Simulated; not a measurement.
# AlO− (triplet): PBE, r2SCAN, PBE0, B3LYP, wB97M-V, B2PLYP, RPA-PBE over vertical spin and charge gaps, aug-cc-pVTZ, part 2 of 3

Gaussian basis; aug-cc-pVTZ, all electrons in the functionals, frozen cores in the correlation of double hybrids and RPA.

**13. PBE0, charge 0, quartet**

File in.yaml:

```yaml
crystal:
  periodic: [false, false, false]
  atoms:
    - {symbol: Al, position_ang: [0.000000, 0.000000, 0.000000]}
    - {symbol: O, position_ang: [0.000000, 0.000000, 1.656900]}
basis:
  gaussian: {orbitals: aug-cc-pVTZ}
magnetization: {spin_polarized: true, initial_magnetization: 3}
hamiltonian: {xc: {name: PBE0}}
output: {orbitals: {seedname: orbitals}}
```

Run with:

```
dft run in.yaml --threads 2 --pin off --events-out ev --progress --plain --max-ram 24576MiB --backend cuda --devices 0, --max-vram 18GiB
```

Standard output, cut to the lines that bear on the results:

```text
Functional definition: PBE0
  name "PBE0"
  cite "Adamo & Barone, J. Chem. Phys. 110, 6158 (1999) doi:10.1063/1.478522"
  cite "Perdew, Burke & Ernzerhof, Phys. Rev. Lett. 77, 3865 (1996) doi:10.1103/PhysRevLett.77.3865"
  parent pbe
[...]
574 factors; their error is unknown
[...]
mean field -8634.86018437 eV, -317.3252588573 hartree, gradient 1.1e-5 eV, S^2 3.753812; 2 other end points of the search recorded, 0 dependent functions left out
reference -8634.86022560 eV, -317.3252603722 hartree; 12, 9 occupied and 84, 87 virtual orbitals, 574 factors
Total energy: -8634.86022560 eV, -317.3252603722 hartree
```

It took 12 s on 1 × H100 (card shared with other runs) with 2 threads of AMD EPYC 7R13, shared host; peak host memory 0.78 GiB.

From the report: ⟨S²⟩ of the determinant 3.754 (pure quartet: 3.75).

From charge -1, triplet: +349.6 kJ/mol.

The fields below are evaluated on a grid from the run's orbitals.

Frontier orbitals at PBE0/aug-cc-pVTZ (alpha spin), with the share of their density that lies nearest to each atom:

| orbital | energy (eV) | lies on |
| --- | --- | --- |
| HOMO | -4.13 | Al1 91 %; O2 9 % |
| LUMO | -2.07 | Al1 90 %; O2 10 % |

ELF in a plane through or near 2 of the atoms.

Values, 10 rows by 14 columns:
```
0.00 0.05 0.40 0.71 0.86 0.85 0.70 0.18 0.01 0.00 0.00 0.00 0.00 0.00
0.02 0.28 0.83 0.96 0.99 0.98 0.87 0.13 0.01 0.00 0.00 0.00 0.00 0.00
0.05 0.39 0.89 0.98 0.99 0.98 0.79 0.08 0.01 0.02 0.03 0.01 0.00 0.00
0.03 0.26 0.82 0.95 0.85 0.46 0.29 0.17 0.26 0.41 0.35 0.17 0.02 0.00
0.01 0.09 0.49 0.60 0.18 0.76 0.30 0.72 0.66 0.80 0.80 0.50 0.08 0.00
0.00 0.07 0.38 0.38 0.39 0.61 0.72 0.81 0.39 0.66 0.86 0.58 0.10 0.00
0.02 0.16 0.68 0.84 0.28 0.15 0.08 0.46 0.56 0.70 0.62 0.34 0.04 0.00
0.05 0.35 0.88 0.98 0.98 0.93 0.61 0.08 0.06 0.13 0.12 0.06 0.00 0.00
0.04 0.37 0.88 0.98 0.99 0.98 0.83 0.09 0.01 0.01 0.01 0.00 0.00 0.00
0.01 0.14 0.68 0.90 0.96 0.96 0.85 0.19 0.01 0.00 0.00 0.00 0.00 0.00
```
The map spans 6.9 Å across and 5.2 Å up, centred on the molecule. Atoms in the plane (x, y in Å): Al1 (-0.8, 0.0), O2 (0.8, 0.0).

log10 of the density (e/Å³) in the same plane.

Ten even steps from '0' (-4.0) to '9' (1.7):
```
1122233333333222211000000000
1222333333333332211100000000
1223333444444333222211100000
2223344444444433333222110000
2223344455554443333332210000
2233444555555544444433321000
2233445555555555555544332100
2233455566666566666654432110
2233455577887677787765432110
2234455678998678898765433210
2234455678998678898765433210
2233455577887677787765432110
2233455566666666676654432110
2233445555555555555544332100
2233444555555544444443321000
2223344455554443333332210000
2223344444444443333222110000
1223333444444333222211100000
1222333333333332211100000000
1122223333333222211000000000
```
The map spans 6.9 Å across and 5.2 Å up, centred on the molecule. Atoms in the plane (x, y in Å): Al1 (-0.8, 0.0), O2 (0.8, 0.0).

On the surface of density 0.002 e/bohr³ the electrostatic potential runs from -0.91 V near O2 to 2.85 V near Al1.

The spin density lies nearest to Al1 60 %; O2 40 %.

**14. B3LYP, charge -1, triplet**

File in.yaml:

```yaml
crystal:
  periodic: [false, false, false]
  atoms:
    - {symbol: Al, position_ang: [0.000000, 0.000000, 0.000000]}
    - {symbol: O, position_ang: [0.000000, 0.000000, 1.656900]}
basis:
  gaussian: {orbitals: aug-cc-pVTZ}
total_charge: -1
magnetization: {spin_polarized: true, initial_magnetization: 2}
hamiltonian: {xc: {name: B3LYP}}
```

Launched as before.

Standard output, cut to the lines that bear on the results:

```text
Functional definition: B3LYP
  name "B3LYP"
  cite "Stephens, Devlin, Chabalowski & Frisch, J. Phys. Chem. 98, 11623 (1994) doi:10.1021/j100096a001"
  cite "Becke, Phys. Rev. A 38, 3098 (1988) doi:10.1103/PhysRevA.38.3098"
  cite "Lee, Yang & Parr, Phys. Rev. B 37, 785 (1988) doi:10.1103/PhysRevB.37.785"
  cite "Vosko, Wilk & Nusair, Can. J. Phys. 58, 1200 (1980) doi:10.1139/p80-159"
[...]
574 factors; their error is unknown
[...]
mean field -8644.44734063 eV, -317.6775803511 hartree, gradient 1.2e-5 eV, S^2 2.008040; 8 other end points of the search recorded, 0 dependent functions left out
reference -8644.44752382 eV, -317.6775870833 hartree; 12, 10 occupied and 84, 86 virtual orbitals, 574 factors
Total energy: -8644.44752382 eV, -317.6775870833 hartree
```

Run time: 19 s. Hardware: 1 × H100 (card shared with other runs) with 2 threads of AMD EPYC 7R13, shared host; peak host memory 0.79 GiB.

From the report: ⟨S²⟩ of the determinant 2.008 (pure triplet: 2.00).

**15. B3LYP, charge -1, singlet**

Edit in.yaml of step 14 so:

```diff
@@ -8,3 +8,2 @@
 total_charge: -1
-magnetization: {spin_polarized: true, initial_magnetization: 2}
 hamiltonian: {xc: {name: B3LYP}}
```

Run with:

```
dft run in.yaml --threads 1 --pin off --events-out ev --progress --plain --max-ram 4096MiB --backend cpu
```

Standard output, cut to the lines that bear on the results:

```text
Functional definition: B3LYP
  name "B3LYP"
  cite "Stephens, Devlin, Chabalowski & Frisch, J. Phys. Chem. 98, 11623 (1994) doi:10.1021/j100096a001"
  cite "Becke, Phys. Rev. A 38, 3098 (1988) doi:10.1103/PhysRevA.38.3098"
  cite "Lee, Yang & Parr, Phys. Rev. B 37, 785 (1988) doi:10.1103/PhysRevB.37.785"
  cite "Vosko, Wilk & Nusair, Can. J. Phys. 58, 1200 (1980) doi:10.1139/p80-159"
[...]
574 factors; their error is unknown
[...]
mean field -8646.85013321 eV, -317.7658813499 hartree, gradient 4.1e-5 eV, S^2 0.000000; 0 other end points of the search recorded, 0 dependent functions left out
reference -8646.85031144 eV, -317.7658878997 hartree; 11, 11 occupied and 85, 85 virtual orbitals, 574 factors
Total energy: -8646.85031144 eV, -317.7658878997 hartree
```

It took 1 s on 1 thread of AMD EPYC 7R13, shared host.

From charge -1, triplet: -231.8 kJ/mol.

**16. B3LYP, charge -1, quintet**

Edit in.yaml of step 15 so:

```diff
@@ -8,2 +8,3 @@
 total_charge: -1
+magnetization: {spin_polarized: true, initial_magnetization: 4}
 hamiltonian: {xc: {name: B3LYP}}
```

Run with:

```
dft run in.yaml --threads 2 --pin off --events-out ev --progress --plain --max-ram 24576MiB --backend cuda --devices 0, --max-vram 18GiB
```

Standard output, cut to the lines that bear on the results:

```text
Functional definition: B3LYP
  name "B3LYP"
  cite "Stephens, Devlin, Chabalowski & Frisch, J. Phys. Chem. 98, 11623 (1994) doi:10.1021/j100096a001"
  cite "Becke, Phys. Rev. A 38, 3098 (1988) doi:10.1103/PhysRevA.38.3098"
  cite "Lee, Yang & Parr, Phys. Rev. B 37, 785 (1988) doi:10.1103/PhysRevB.37.785"
  cite "Vosko, Wilk & Nusair, Can. J. Phys. 58, 1200 (1980) doi:10.1139/p80-159"
[...]
574 factors; their error is unknown
[...]
mean field -8640.99540953 eV, -317.5507242231 hartree, gradient 4.2e-5 eV, S^2 6.003981; 12 other end points of the search recorded, 0 dependent functions left out
reference -8640.99557798 eV, -317.5507304136 hartree; 13, 9 occupied and 83, 87 virtual orbitals, 574 factors
Total energy: -8640.99557798 eV, -317.5507304136 hartree
```

Run time: 14 s. Hardware: 1 × H100 (card shared with other runs) with 2 threads of AMD EPYC 7R13, shared host; peak host memory 0.78 GiB.

From the report: ⟨S²⟩ of the determinant 6.004 (pure quintet: 6.00).

From charge -1, triplet: +333.1 kJ/mol.

**17. B3LYP, charge 0, quartet**

Edit in.yaml of step 16 so:

```diff
@@ -7,4 +7,3 @@
   gaussian: {orbitals: aug-cc-pVTZ}
-total_charge: -1
-magnetization: {spin_polarized: true, initial_magnetization: 4}
+magnetization: {spin_polarized: true, initial_magnetization: 3}
 hamiltonian: {xc: {name: B3LYP}}
```

Same command.

Standard output, cut to the lines that bear on the results:

```text
Functional definition: B3LYP
  name "B3LYP"
  cite "Stephens, Devlin, Chabalowski & Frisch, J. Phys. Chem. 98, 11623 (1994) doi:10.1021/j100096a001"
  cite "Becke, Phys. Rev. A 38, 3098 (1988) doi:10.1103/PhysRevA.38.3098"
  cite "Lee, Yang & Parr, Phys. Rev. B 37, 785 (1988) doi:10.1103/PhysRevB.37.785"
  cite "Vosko, Wilk & Nusair, Can. J. Phys. 58, 1200 (1980) doi:10.1139/p80-159"
[...]
574 factors; their error is unknown
[...]
mean field -8640.57196729 eV, -317.5351630079 hartree, gradient 2.7e-6 eV, S^2 3.753978; 5 other end points of the search recorded, 0 dependent functions left out
reference -8640.57219005 eV, -317.5351711940 hartree; 12, 9 occupied and 84, 87 virtual orbitals, 574 factors
Total energy: -8640.57219005 eV, -317.5351711940 hartree
```

Wall time 14 s (1 × H100 (card shared with other runs) with 2 threads of AMD EPYC 7R13, shared host); peak host memory 0.78 GiB.

From the report: ⟨S²⟩ of the determinant 3.754 (pure quartet: 3.75).

From charge -1, triplet: +373.9 kJ/mol.

**18. wB97M-V, charge -1, triplet**

File in.yaml:

```yaml
crystal:
  periodic: [false, false, false]
  atoms:
    - {symbol: Al, position_ang: [0.000000, 0.000000, 0.000000]}
    - {symbol: O, position_ang: [0.000000, 0.000000, 1.656900]}
basis:
  gaussian: {orbitals: aug-cc-pVTZ}
total_charge: -1
magnetization: {spin_polarized: true, initial_magnetization: 2}
hamiltonian: {xc: {name: wB97M-V}}
output: {forces: true, orbitals: {seedname: orbitals}}
```

Launched as before.

Standard output:

```text
Functional definition: wB97M-V
  name "wB97M-V"
  cite "Mardirossian & Head-Gordon, J. Chem. Phys. 144, 214110 (2016) doi:10.1063/1.4952647"
  cite "Becke, J. Chem. Phys. 107, 8554 (1997) doi:10.1063/1.475007"
  cite "Vydrov & Van Voorhis, J. Chem. Phys. 133, 244103 (2010) doi:10.1063/1.3521275"
  # Of w^i u^j: cxij and so on, Table III.
  parameter omega = 0.3/bohr
  parameter cx = 0.15
  parameter cx01 = 1.007
  parameter cx10 = 0.259
  parameter css00 = 0.443
  parameter css04 = -1.437
  parameter css10 = -4.535
  parameter css20 = -3.390
  parameter css43 = 4.278
  parameter cos00 = 1.000
  parameter cos10 = 1.358
  parameter cos20 = 2.924
  parameter cos21 = -8.812
  parameter cos60 = -1.390
  parameter cos61 = 9.142
  parameter b = 6.0
  parameter c = 0.01
  gx(w, u) = 1 - cx + cx01*u + cx10*w
  gss(w, u) = css00 + css04*u^4 + css10*w + css20*w^2 + css43*w^4*u^3
  gos(w, u) = cos00 + cos10*w + (cos20 + cos21*u)*w^2 + (cos60 + cos61*u)*w^6
  exchange = spin_sum(e_x_unif_sr(omega)*gx(b97_w, b97_u_x)) + cx*exact_x_sr(omega) + exact_x_lr(omega)
  correlation = spin_sum(e_c_pw_mod_same_spin*gss(b97_w, b97_u_same))
      + integral(e_c_pw_mod_opposite_spin*gos(b97_w_opposite, b97_u_opposite)) + vv10(b, c)
571 factors; their error is unknown
174 factors; integrals over basis functions are off by at most 6.7e-5 eV
mean field evaluation 1: about -8638.6269 eV, gradient 2.5e1 eV
mean field evaluation 2: about -8631.4210 eV, gradient 4.5e1 eV
mean field evaluation 4: about -8641.8335 eV, gradient 2.3e0 eV
mean field evaluation 8: about -8640.4884 eV, gradient 6.0e0 eV
mean field evaluation 16: about -8642.6494 eV, gradient 1.3e-1 eV
mean field evaluation 32: about -8641.9537 eV, gradient 3.0e-2 eV
mean field evaluation 64: about -8642.4775 eV, gradient 1.3e0 eV
mean field -8642.65365528 eV, -317.6116636304 hartree, gradient 9.1e-6 eV, S^2 2.009065; 7 other end points of the search recorded, 0 dependent functions left out
the calculation of the forces begins
reference -8642.65367597 eV, -317.6116643910 hartree; 12, 10 occupied and 84, 86 virtual orbitals, 571 factors
Total energy: -8642.65367597 eV, -317.6116643910 hartree
Atom 0 at     0.000000     0.000000     0.000000 Å, force     0.000000     0.000000    -0.041127 eV/Å
Atom 1 at     0.000000     0.000000     1.656900 Å, force     0.000000    -0.000000     0.041127 eV/Å
Dipole moment:     0.000000    -0.000000     0.066467 e Å
```

Run time: 18 s. Hardware: 1 × H100 (card shared with other runs) with 2 threads of AMD EPYC 7R13, shared host; peak host memory 0.86 GiB.

From the report: ⟨S²⟩ of the determinant 2.009 (pure triplet: 2.00).

**19. wB97M-V, charge -1, singlet**

Edit in.yaml of step 18 so:

```diff
@@ -8,3 +8,2 @@
 total_charge: -1
-magnetization: {spin_polarized: true, initial_magnetization: 2}
 hamiltonian: {xc: {name: wB97M-V}}
```

Run with:

```
dft run in.yaml --threads 1 --pin off --events-out ev --progress --plain --max-ram 4096MiB --backend cpu
```

Standard output, cut to the lines that bear on the results:

```text
Functional definition: wB97M-V
  name "wB97M-V"
  cite "Mardirossian & Head-Gordon, J. Chem. Phys. 144, 214110 (2016) doi:10.1063/1.4952647"
  cite "Becke, J. Chem. Phys. 107, 8554 (1997) doi:10.1063/1.475007"
  cite "Vydrov & Van Voorhis, J. Chem. Phys. 133, 244103 (2010) doi:10.1063/1.3521275"
  # Of w^i u^j: cxij and so on, Table III.
[...]
  gx(w, u) = 1 - cx + cx01*u + cx10*w
[...]
reference -8645.31227256 eV, -317.7093660134 hartree; 11, 11 occupied and 85, 85 virtual orbitals, 571 factors
Total energy: -8645.31227256 eV, -317.7093660134 hartree
Atom 0 at     0.000000     0.000000     0.000000 Å, force    -0.000000    -0.000000     0.448736 eV/Å
Atom 1 at     0.000000     0.000000     1.656900 Å, force    -0.000000     0.000000    -0.448736 eV/Å
Dipole moment:     0.000000     0.000000    -0.346883 e Å
```

It took 3.4 s on 1 thread of AMD EPYC 7R13, shared host.

From charge -1, triplet: -256.5 kJ/mol.

**20. wB97M-V, charge -1, quintet**

Edit in.yaml of step 19 so:

```diff
@@ -8,2 +8,3 @@
 total_charge: -1
+magnetization: {spin_polarized: true, initial_magnetization: 4}
 hamiltonian: {xc: {name: wB97M-V}}
```

Run with:

```
dft run in.yaml --threads 2 --pin off --events-out ev --progress --plain --max-ram 24576MiB --backend cuda --devices 0, --max-vram 18GiB
```

Standard output:

```text
Functional definition: wB97M-V
  name "wB97M-V"
  cite "Mardirossian & Head-Gordon, J. Chem. Phys. 144, 214110 (2016) doi:10.1063/1.4952647"
  cite "Becke, J. Chem. Phys. 107, 8554 (1997) doi:10.1063/1.475007"
  cite "Vydrov & Van Voorhis, J. Chem. Phys. 133, 244103 (2010) doi:10.1063/1.3521275"
  # Of w^i u^j: cxij and so on, Table III.
  parameter omega = 0.3/bohr
  parameter cx = 0.15
  parameter cx01 = 1.007
  parameter cx10 = 0.259
  parameter css00 = 0.443
  parameter css04 = -1.437
  parameter css10 = -4.535
  parameter css20 = -3.390
  parameter css43 = 4.278
  parameter cos00 = 1.000
  parameter cos10 = 1.358
  parameter cos20 = 2.924
  parameter cos21 = -8.812
  parameter cos60 = -1.390
  parameter cos61 = 9.142
  parameter b = 6.0
  parameter c = 0.01
  gx(w, u) = 1 - cx + cx01*u + cx10*w
  gss(w, u) = css00 + css04*u^4 + css10*w + css20*w^2 + css43*w^4*u^3
  gos(w, u) = cos00 + cos10*w + (cos20 + cos21*u)*w^2 + (cos60 + cos61*u)*w^6
  exchange = spin_sum(e_x_unif_sr(omega)*gx(b97_w, b97_u_x)) + cx*exact_x_sr(omega) + exact_x_lr(omega)
  correlation = spin_sum(e_c_pw_mod_same_spin*gss(b97_w, b97_u_same))
      + integral(e_c_pw_mod_opposite_spin*gos(b97_w_opposite, b97_u_opposite)) + vv10(b, c)
571 factors; their error is unknown
174 factors; integrals over basis functions are off by at most 6.7e-5 eV
mean field evaluation 1: about -8618.3222 eV, gradient 5.1e1 eV
mean field evaluation 2: about -8620.8922 eV, gradient 7.3e1 eV
mean field evaluation 4: about -8639.0207 eV, gradient 3.5e0 eV
mean field evaluation 8: about -8639.2056 eV, gradient 1.8e-1 eV
mean field evaluation 16: about -8639.2127 eV, gradient 3.9e-4 eV
mean field evaluation 32: about -8639.2127 eV, gradient 4.0e-5 eV
mean field -8639.21266378 eV, -317.4852095252 hartree, gradient 4.0e-5 eV, S^2 6.004131; 4 other end points of the search recorded, 0 dependent functions left out
the calculation of the forces begins
reference -8639.21267484 eV, -317.4852099319 hartree; 13, 9 occupied and 83, 87 virtual orbitals, 571 factors
Total energy: -8639.21267484 eV, -317.4852099319 hartree
Atom 0 at     0.000000     0.000000     0.000000 Å, force    -0.000000    -0.000000    -4.516968 eV/Å
Atom 1 at     0.000000     0.000000     1.656900 Å, force     0.000000     0.000000     4.516968 eV/Å
Dipole moment:    -0.000000    -0.000000     0.692993 e Å
```

It took 18 s on 1 × H100 (card shared with other runs) with 2 threads of AMD EPYC 7R13, shared host; peak host memory 0.84 GiB.

From the report: ⟨S²⟩ of the determinant 6.004 (pure quintet: 6.00).

From charge -1, triplet: +332.0 kJ/mol.

[end of part 2 of 3]
